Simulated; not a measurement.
System: chalcopyrite AgAlSe2. Method: LDA (PAW).

Settings: plane-wave cutoff 520 eV, 8×8×8 k mesh, Fermi–Dirac smearing 0.01 eV, no spin polarisation, scalar-relativistic PAW data made under PBE.

The cell is scaled about its equilibrium volume:

Shape and atoms are relaxed at each volume.

```tsv
V (Å³/atom)	P (GPa)	direct gap at Γ (eV)	c (Å)	a (Å)
22.359	3.07	1.195	10.782	5.760
22.825	1.45	1.122	10.892	5.790
23.291	0.00	1.050	10.977	5.826
23.757	-1.30	0.983	11.061	5.862
24.223	-2.45	0.920	11.143	5.898
```

A straight line through the gaps at Γ against ln V gives a volume deformation potential dE_g(Γ)/d ln V of -3.4 eV: the gap at Γ widens under compression.

Measured, for comparison: band gap 2.55 eV (temperature not stated, no zero-point or thermal correction, direct or pseudo-direct at Γ; as tabulated in Ghosh et al. (2024), arXiv:2401.16805).

Spin–orbit coupling is not included.
